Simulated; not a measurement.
# Al₂H₂ (singlet): correlated methods under varied settings, part 2 of 2

Gaussian basis; the settings change from run to run. The steps go on from the part before.

## Step 6: CCSD(T) on RHF/def2-SVPD

in.yaml reads:

```yaml
crystal:
  periodic: [false, false, false]
  atoms:
    - {symbol: Al, position_ang: [0.000000, 0.000000, 1.150006]}
    - {symbol: Al, position_ang: [0.000000, 0.000000, -1.150006]}
    - {symbol: H, position_ang: [0.000000, 0.000000, 2.724549]}
    - {symbol: H, position_ang: [0.000000, 0.000000, -2.724549]}
basis:
  gaussian: {orbitals: def2-SVPD}
magnetization: {spin_polarized: false}
correlation: {method: ccsd_t, electrons: outside_noble_gas}
scf: {lower_state_search: off}
output: {forces: true}
```

Launch:

```sh
$ dft run in.yaml --threads 1 --pin off --events-out ev --progress --plain --max-ram 2393MiB
```

Standard output:

```text
Functional definition: HF
  name "HF"
  cite "Fock, Z. Phys. 61, 126 (1930) doi:10.1007/BF01340294"
  parent pbe
  exchange = exact_x
  correlation = 0
these checks for a lower state are left out or cut short: starts, cluster_reference, orbital_swaps, neighbouring_geometries, increment
582 factors; integrals over basis functions are off by at most 9.3e-4 eV
mean field evaluation 1: about -13189.2609 eV, gradient 9.3e0 eV
mean field evaluation 2: about -13189.2620 eV, gradient 9.3e0 eV
mean field evaluation 4: about -13190.0138 eV, gradient 5.1e-1 eV
mean field evaluation 8: about -13190.0161 eV, gradient 1.6e-4 eV
mean field -13190.01605179 eV, -484.7241493893 hartree, gradient 1.1e-6 eV, S^2 0.000000; 0 other end points of the search recorded, 0 dependent functions left out; unrestricted orbitals would lower it
10 core orbitals not correlated: weight in the atoms' cores, before any rotation towards them, 1.000 or more for the frozen orbitals, at most 0.000 for the correlated occupied ones
reference -13190.01605179 eV, -484.7241493893 hartree; 4, 4 occupied and 50, 50 virtual orbitals, 582 factors
second order -3.21609948 eV of doubles, -0.00000000 eV of singles
cycle   1  -3.84702683 eV  change   -6.3e-1 eV  update   8.3e-2
cycle   2  -4.14088358 eV  change   -2.9e-1 eV  update   3.7e-2
cycle   3  -4.15868604 eV  change   -1.8e-2 eV  update   1.4e-2
cycle   4  -4.16063289 eV  change   -1.9e-3 eV  update   9.4e-3
cycle   5  -4.16335070 eV  change   -2.7e-3 eV  update   7.3e-3
cycle   6  -4.16631654 eV  change   -3.0e-3 eV  update   4.8e-3
cycle   7  -4.16919696 eV  change   -2.9e-3 eV  update   2.1e-3
cycle   8  -4.16993774 eV  change   -7.4e-4 eV  update   5.6e-4
cycle   9  -4.16964785 eV  change    2.9e-4 eV  update   1.7e-4
cycle  10  -4.16960639 eV  change    4.1e-5 eV  update   5.5e-5
cycle  11  -4.16961803 eV  change   -1.2e-5 eV  update   2.1e-5
cycle  12  -4.16962057 eV  change   -2.5e-6 eV  update   7.4e-6
cycle  13  -4.16962415 eV  change   -3.6e-6 eV  update   3.1e-6
cycle  14  -4.16962178 eV  change    2.4e-6 eV  update   1.4e-6
perturbative correction -0.17300958 eV, -0.0063579847 hartree
the calculation of the forces begins
Total energy: -13194.35868315 eV, -484.8837381481 hartree
Atom 0 at     0.000000     0.000000     1.150006 Å, force    -0.000000     0.000000     0.567959 eV/Å
Atom 1 at     0.000000     0.000000    -1.150006 Å, force     0.000000    -0.000000    -0.567959 eV/Å
Atom 2 at     0.000000     0.000000     2.724549 Å, force     0.000000     0.000000    -0.028956 eV/Å
Atom 3 at     0.000000     0.000000    -2.724549 Å, force    -0.000000     0.000000     0.028956 eV/Å
Dipole moment:     0.000000    -0.000000    -0.000000 e Å
Checks for a lower state left out: starts, cluster_reference, orbital_swaps, neighbouring_geometries, increment
```

Run time: 2.1 s. Hardware: 1 thread of Arm Neoverse V1, shared host.

From the report: correlation -4.3426 eV; T1 0.018; largest double amplitude 0.17.

## Step 7: BCCD(T) on RHF/cc-pVDZ

Changes to in.yaml since step 6:

```diff
@@ -8,6 +8,5 @@
 basis:
-  gaussian: {orbitals: def2-SVPD}
+  gaussian: {orbitals: cc-pVDZ, point_charges: [{charge: -1.00, position_ang: [4.515, -0.490, -0.452]}]}
 magnetization: {spin_polarized: false}
-correlation: {method: ccsd_t, electrons: outside_noble_gas}
-scf: {lower_state_search: off}
+correlation: {method: bccd_t, electrons: outside_noble_gas}
 output: {forces: true}
```

Same command.

Standard output:

```text
Functional definition: HF
  name "HF"
  cite "Fock, Z. Phys. 61, 126 (1930) doi:10.1007/BF01340294"
  parent pbe
  exchange = exact_x
  correlation = 0
448 factors; integrals over basis functions are off by at most 1.0e-3 eV
mean field evaluation 1: about -13193.8904 eV, gradient 9.4e0 eV
mean field evaluation 2: about -13193.8915 eV, gradient 9.4e0 eV
mean field evaluation 4: about -13194.6544 eV, gradient 4.5e-1 eV
mean field evaluation 8: about -13194.6560 eV, gradient 9.8e-5 eV
mean field evaluation 16: about -13194.3835 eV, gradient 1.4e0 eV
mean field evaluation 32: about -13194.6568 eV, gradient 5.7e-1 eV
mean field evaluation 64: about -13194.6288 eV, gradient 1.7e0 eV
mean field -13194.65598151 eV, -484.8946636613 hartree, gradient 1.8e-6 eV, S^2 0.000000; 5 other end points of the search recorded, 0 dependent functions left out; unrestricted orbitals would lower it
determinant -13194.65598151 eV, -484.8946636613 hartree, with singles and doubles -13198.68872375 eV, -485.0428642051 hartree
determinant -13194.11898049 eV, -484.8749292380 hartree, with singles and doubles -13198.20566777 eV, -485.0251122253 hartree
determinant -13194.65598151 eV, -484.8946636613 hartree, with singles and doubles -13198.69095946 eV, -485.0429463662 hartree
determinant -13194.11898049 eV, -484.8749292380 hartree, with singles and doubles -13198.22511154 eV, -485.0258267707 hartree
10 core orbitals not correlated: weight in the atoms' cores, before any rotation towards them, 1.000 or more for the frozen orbitals, at most 0.000 for the correlated occupied ones
reference -13194.65598151 eV, -484.8946636613 hartree; 4, 4 occupied and 32, 32 virtual orbitals, 448 factors
second order -3.09379287 eV of doubles, -0.00000000 eV of singles
cycle   1  -4.03085845 eV  change    4.1e-3 eV  update   2.8e-3
cycle   2  -4.03011637 eV  change    7.4e-4 eV  update   6.6e-4
cycle   3  -4.02992359 eV  change    1.9e-4 eV  update   2.2e-4
cycle   4  -4.02997052 eV  change   -4.7e-5 eV  update   1.0e-4
cycle   5  -4.02998383 eV  change   -1.3e-5 eV  update   4.6e-5
cycle   6  -4.02997814 eV  change    5.7e-6 eV  update   1.9e-5
cycle   7  -4.02997464 eV  change    3.5e-6 eV  update   9.2e-6
cycle   8  -4.02997152 eV  change    3.1e-6 eV  update   6.2e-6
cycle   9  -4.02996842 eV  change    3.1e-6 eV  update   4.1e-6
cycle  10  -4.02996695 eV  change    1.5e-6 eV  update   1.9e-6
cycle  11  -4.02996671 eV  change    2.4e-7 eV  update   7.1e-7
cycle  12  -4.02996701 eV  change   -3.0e-7 eV  update   2.3e-7
perturbative correction -0.15277799 eV, -0.0056144875 hartree
the calculation of the forces begins
Total energy: -13198.83872650 eV, -485.0483767047 hartree
Atom 0 at     0.000000     0.000000     1.150006 Å, force     0.149472    -0.016222     0.708707 eV/Å
Atom 1 at     0.000000     0.000000    -1.150006 Å, force     0.282280    -0.030635    -0.747838 eV/Å
Atom 2 at     0.000000     0.000000     2.724549 Å, force    -0.079601     0.008639     0.099635 eV/Å
Atom 3 at     0.000000     0.000000    -2.724549 Å, force    -0.119981     0.013021    -0.074286 eV/Å
Dipole moment:     0.248700    -0.026991    -0.063728 e Å
```

It took 1.9 s on 1 thread of Arm Neoverse V1, shared host.

From the report: correlation -4.1827 eV; largest double amplitude 0.13.

## Step 8: BCCD on RHF/cc-pVDZ

Changes to in.yaml since step 7:

```diff
@@ -8,5 +8,6 @@
 basis:
-  gaussian: {orbitals: cc-pVDZ, point_charges: [{charge: -1.00, position_ang: [4.515, -0.490, -0.452]}]}
+  gaussian: {orbitals: cc-pVDZ}
 magnetization: {spin_polarized: false}
-correlation: {method: bccd_t, electrons: outside_noble_gas}
+correlation: {method: bccd, electrons: valence}
+scf: {lower_state_search: off}
 output: {forces: true}
```

The command is unchanged.

Standard output:

```text
Functional definition: HF
  name "HF"
  cite "Fock, Z. Phys. 61, 126 (1930) doi:10.1007/BF01340294"
  parent pbe
  exchange = exact_x
  correlation = 0
these checks for a lower state are left out or cut short: starts, cluster_reference, orbital_swaps, neighbouring_geometries, increment
448 factors; integrals over basis functions are off by at most 1.0e-3 eV
mean field evaluation 1: about -13193.5287 eV, gradient 9.2e0 eV
mean field evaluation 2: about -13193.5299 eV, gradient 9.2e0 eV
mean field evaluation 4: about -13194.2650 eV, gradient 3.8e-1 eV
mean field evaluation 8: about -13194.2661 eV, gradient 8.3e-5 eV
mean field -13194.26606963 eV, -484.8803346641 hartree, gradient 5.3e-7 eV, S^2 0.000000; 0 other end points of the search recorded, 0 dependent functions left out; unrestricted orbitals would lower it
10 core orbitals not correlated: weight in the atoms' cores, before any rotation towards them, 1.000 or more for the frozen orbitals, at most 0.000 for the correlated occupied ones
reference -13194.26606963 eV, -484.8803346641 hartree; 4, 4 occupied and 32, 32 virtual orbitals, 448 factors
second order -3.10327157 eV of doubles, -0.00000000 eV of singles
cycle   1  -3.74914286 eV  change   -6.5e-1 eV  update   8.2e-2
cycle   2  -4.02909918 eV  change   -2.8e-1 eV  update   3.7e-2
cycle   3  -4.03999508 eV  change   -1.1e-2 eV  update   1.4e-2
cycle   4  -4.04232004 eV  change   -2.3e-3 eV  update   9.5e-3
cycle   5  -4.04693294 eV  change   -4.6e-3 eV  update   7.5e-3
cycle   6  -4.04977503 eV  change   -2.8e-3 eV  update   4.7e-3
cycle   7  -4.05259008 eV  change   -2.8e-3 eV  update   1.9e-3
cycle   8  -4.05330098 eV  change   -7.1e-4 eV  update   4.8e-4
cycle   9  -4.05291025 eV  change    3.9e-4 eV  update   1.4e-4
cycle  10  -4.05291073 eV  change   -4.8e-7 eV  update   4.2e-5
cycle  11  -4.05291095 eV  change   -2.2e-7 eV  update   1.4e-5
cycle  12  -4.05291569 eV  change   -4.7e-6 eV  update   3.3e-6
cycle  13  -4.05291535 eV  change    3.4e-7 eV  update   1.1e-6
the calculation of the forces begins
Total energy: -13198.31898498 eV, -485.0292765561 hartree
Atom 0 at     0.000000     0.000000     1.150006 Å, force    -0.000000    -0.000000     0.715314 eV/Å
Atom 1 at     0.000000     0.000000    -1.150006 Å, force    -0.000000     0.000000    -0.715314 eV/Å
Atom 2 at     0.000000     0.000000     2.724549 Å, force     0.000000    -0.000000     0.017916 eV/Å
Atom 3 at     0.000000     0.000000    -2.724549 Å, force    -0.000000    -0.000000    -0.017916 eV/Å
Dipole moment:    -0.000000     0.000000     0.000000 e Å
Checks for a lower state left out: starts, cluster_reference, orbital_swaps, neighbouring_geometries, increment
```

Wall time 1 s (1 thread of Arm Neoverse V1, shared host).

From the report: correlation -4.0529 eV; largest double amplitude 0.17.

## Step 9: NEVPT2(2,4)/cc-pVDZ

Changes to in.yaml since step 8:

```diff
@@ -9,5 +9,4 @@
   gaussian: {orbitals: cc-pVDZ}
-magnetization: {spin_polarized: false}
-correlation: {method: bccd, electrons: valence}
-scf: {lower_state_search: off}
+correlation: {method: sc_nevpt2, electrons: valence, active_space: {window: {electrons: 2, orbitals: 4}, states: [{multiplicity: 1, weights: [1, 1, 1]}, {multiplicity: 3, weights: [1]}]}}
+accuracy: high
 output: {forces: true}
```

Same command.

Standard output:

```text
Functional definition: HF
  name "HF"
  cite "Fock, Z. Phys. 61, 126 (1930) doi:10.1007/BF01340294"
  parent pbe
  exchange = exact_x
  correlation = 0
896 factors; integrals over basis functions are off by at most 3.1e-9 eV
mean field evaluation 1: about -13193.5282 eV, gradient 9.2e0 eV
mean field evaluation 2: about -13193.5295 eV, gradient 9.2e0 eV
mean field evaluation 4: about -13194.2654 eV, gradient 3.8e-1 eV
mean field evaluation 8: about -13194.2661 eV, gradient 7.2e-5 eV
mean field evaluation 16: about -13194.2661 eV, gradient 6.7e-5 eV
mean field -13194.26609765 eV, -484.8803356938 hartree, gradient 6.9e-9 eV, S^2 0.000000; 2 other end points of the search recorded, 0 dependent functions left out; unrestricted orbitals would lower it
reference -13194.26609765 eV, -484.8803356938 hartree; 14, 14 occupied and 32, 32 virtual orbitals, 896 factors
state -13194.85334736 eV, -484.9019167227 hartree
state -13194.85334736 eV, -484.9019167227 hartree
state -13194.33600039 eV, -484.8829045723 hartree
state -13194.85334736 eV, -484.9019167227 hartree; corrected -13197.77888067 eV, -485.0094280887 hartree
state -13194.85334736 eV, -484.9019167227 hartree; corrected -13197.77888067 eV, -485.0094280887 hartree
state -13194.33600039 eV, -484.8829045723 hartree; corrected -13197.25377737 eV, -484.9901308985 hartree
state -13195.40425919 eV, -484.9221623591 hartree
state -13195.40425919 eV, -484.9221623591 hartree; corrected -13198.26572474 eV, -485.0273192785 hartree
the calculation of the forces begins
Total energy: -13197.76931586 eV, -485.0090765886 hartree
Atom 0 at     0.000000     0.000000     1.150006 Å, force     0.000000    -0.000000     0.710171 eV/Å
Atom 1 at     0.000000     0.000000    -1.150006 Å, force    -0.000000    -0.000000    -0.710171 eV/Å
Atom 2 at     0.000000     0.000000     2.724549 Å, force     0.000000     0.000000    -0.037107 eV/Å
Atom 3 at     0.000000     0.000000    -2.724549 Å, force     0.000000     0.000000     0.037107 eV/Å
Dipole moment:    -0.000000     0.000000     0.000000 e Å
```

Wall time 3.8 s (1 thread of Arm Neoverse V1, shared host).

From the report: 4 determinants; active occupations (of the averaged states) 0.97, 0.97, 0.03, 0.03.

## Step 10: CCSD(T) on UHF/cc-pVDZ

in.yaml reads:

```yaml
crystal:
  periodic: [false, false, false]
  atoms:
    - {symbol: Al, position_ang: [0.000000, 0.000000, 1.150006]}
    - {symbol: Al, position_ang: [0.000000, 0.000000, -1.150006]}
    - {symbol: H, position_ang: [0.000000, 0.000000, 2.724549]}
    - {symbol: H, position_ang: [0.000000, 0.000000, -2.724549]}
basis:
  gaussian: {orbitals: cc-pVDZ}
magnetization: {spin_polarized: true, initial_magnetization: 0}
correlation: {method: ccsd_t, electrons: outside_noble_gas, diis_vectors: 1}
```

The command is unchanged.

Standard output:

```text
Functional definition: HF
  name "HF"
  cite "Fock, Z. Phys. 61, 126 (1930) doi:10.1007/BF01340294"
  parent pbe
  exchange = exact_x
  correlation = 0
448 factors; integrals over basis functions are off by at most 1.0e-3 eV
mean field evaluation 1: about -13193.5287 eV, gradient 6.5e0 eV
mean field evaluation 2: about -13193.5299 eV, gradient 6.5e0 eV
mean field evaluation 4: about -13194.2651 eV, gradient 2.7e-1 eV
mean field evaluation 8: about -13194.2661 eV, gradient 7.0e-4 eV
mean field evaluation 16: about -13195.0712 eV, gradient 4.5e-1 eV
mean field evaluation 32: about -13194.2711 eV, gradient 1.5e-1 eV
mean field evaluation 64: about -13194.6347 eV, gradient 1.2e0 eV
mean field evaluation 96: about -13194.2710 eV, gradient 1.3e-3 eV
mean field evaluation 128: about -13194.2661 eV, gradient 1.5e-6 eV
mean field evaluation 160: about -13195.0566 eV, gradient 9.1e-1 eV
mean field evaluation 192: about -13192.4990 eV, gradient 1.1e0 eV
mean field evaluation 224: about -13191.9181 eV, gradient 1.9e-1 eV
mean field evaluation 256: about -13194.2661 eV, gradient 2.2e-4 eV
mean field evaluation 288: about -13191.9082 eV, gradient 6.1e-1 eV
mean field evaluation 320: about -13195.0745 eV, gradient 4.3e-1 eV
mean field evaluation 352: about -13192.5331 eV, gradient 7.8e-3 eV
mean field evaluation 384: about -13191.3753 eV, gradient 1.5e0 eV
mean field evaluation 416: about -13194.2674 eV, gradient 4.1e-2 eV
mean field evaluation 448: about -13192.5330 eV, gradient 1.6e-2 eV
mean field evaluation 480: about -13191.4291 eV, gradient 9.7e-2 eV
mean field -13195.07893035 eV, -484.9102067447 hartree, gradient 1.2e-6 eV, S^2 1.018946; 17 other end points of the search recorded, 0 dependent functions left out
determinant -13195.07893035 eV, -484.9102067447 hartree, with singles and doubles -13198.75886632 eV, -485.0454418973 hartree
determinant -13194.27420129 eV, -484.8806334972 hartree, with singles and doubles -13198.31338065 eV, -485.0290706009 hartree
determinant -13194.26606963 eV, -484.8803346641 hartree, with singles and doubles -13198.31801224 eV, -485.0292408084 hartree
determinant -13192.53307015 eV, -484.8166481079 hartree, with singles and doubles -13196.52941182 eV, -484.9635109554 hartree
determinant -13191.91888617 eV, -484.7940772630 hartree, with singles and doubles -13196.15140537 eV, -484.9496194747 hartree
determinant -13195.07893035 eV, -484.9102067447 hartree, with singles and doubles -13198.76662441 eV, -485.0457270017 hartree
determinant -13194.27420129 eV, -484.8806334972 hartree, with singles and doubles -13198.31911013 eV, -485.0292811554 hartree
determinant -13194.26606963 eV, -484.8803346641 hartree, with singles and doubles -13198.32403410 eV, -485.0294621079 hartree
10 core orbitals not correlated: weight in the atoms' cores, before any rotation towards them, 1.000 or more for the frozen orbitals, at most 0.000 for the correlated occupied ones
reference -13195.07893035 eV, -484.9102067447 hartree; 4, 4 occupied and 32, 32 virtual orbitals, 448 factors
second order -2.77664762 eV of doubles, -0.00000000 eV of singles
cycle   1  -3.68769576 eV  change   -1.7e-6 eV  update   1.3e-6
perturbative correction -0.15028703 eV, -0.0055229466 hartree
WARN: the results are in doubt because among natural orbitals full CI differs from the method by +0.579 eV
Total energy: -13198.91691314 eV, -485.0512500108 hartree
In doubt: among natural orbitals full CI differs from the method by +0.579 eV
```

It took 6 s on 1 thread of Arm Neoverse V1, shared host.

From the report: ⟨S²⟩ of the determinant 1.019 (pure singlet: 0.00); correlation -3.8380 eV; T1 0.018; largest double amplitude 0.17. The determinant is far from a pure spin state, so its energy mixes those of several spin states (harmless only where they are near-degenerate, as at dissociation). Mind the lines of doubt at the end of the log.

## Step 11: All runs side by side

 † marks a result that the program doubts.

| level | correlated | functions | energy (eV) | time |
| --- | --- | --- | --- | --- |
| CCSD(T)/6-31G (on B3LYP orbitals) | outside noble gas | 30 | -13195.1881 | 1.7 s |
| CCSD on UHF/STO-3G † | outside noble gas | 20 | -13034.0624 | 0.75 s |
| CCSDT/cc-pVDZ (on PBE orbitals) † | outside noble gas | 46 | -13198.4561 | 20 s |
| BCCD(T) on UHF/cc-pVDZ † | outside noble gas | 46 | -13198.9213 | 15 s |
| CCSD(T) on RHF/def2-SVPD | outside noble gas | 64 | -13194.3587 | 2.1 s |
| BCCD(T) on RHF/cc-pVDZ (beside a point charge) | outside noble gas | 46 | -13198.8387 | 1.9 s |
| BCCD on RHF/cc-pVDZ | valence | 46 | -13198.3190 | 1 s |
| NEVPT2(2,4)/cc-pVDZ (mean of several states) | valence | 46 | -13197.7693 | 3.8 s |
| CCSD(T) on UHF/cc-pVDZ † | outside noble gas | 46 | -13198.9169 | 6 s |

## Step 12: Outcome

The summary covers parts 1 to 2.

| quantity | value |
| --- | --- |
| runs | 9 |
| quickest | CCSD on UHF/STO-3G †, 0.75 s |
| slowest | CCSDT/cc-pVDZ (on PBE orbitals) †, 20 s |

**Reading.** Total energies in different bases, with other cores or another treatment of relativity can't be set against each other. CCSDT/cc-pVDZ (on PBE orbitals) † took 26 times as long as CCSD on UHF/STO-3G †; the jobs differ in more than the method.
